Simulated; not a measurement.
Task: Pb (fcc (Cu type), space group No. 225) is relaxed with r²SCAN+D4 in a plane-wave PAW code. What lattice parameters of the conventional cell result?

Result: a = 4.971 Å.

Measured, for comparison: a (Å) 4.902 [static lattice; 0 K; as given in Gábor I. Csonka, John P. Perdew, Adrienn Ruzsinszky et al., Physical Review B (2009), arXiv:0903.4037] against 4.971. The calculation is for a static lattice.

Space group Fm-3m (fcc (Cu type)). The r²SCAN+D4 relaxation kept the symmetry of its start. The pairwise dispersion correction was not fitted to metals. Spin–orbit coupling is left out wherever it is not named.

Potentials: the later of the program's two PAW sets.
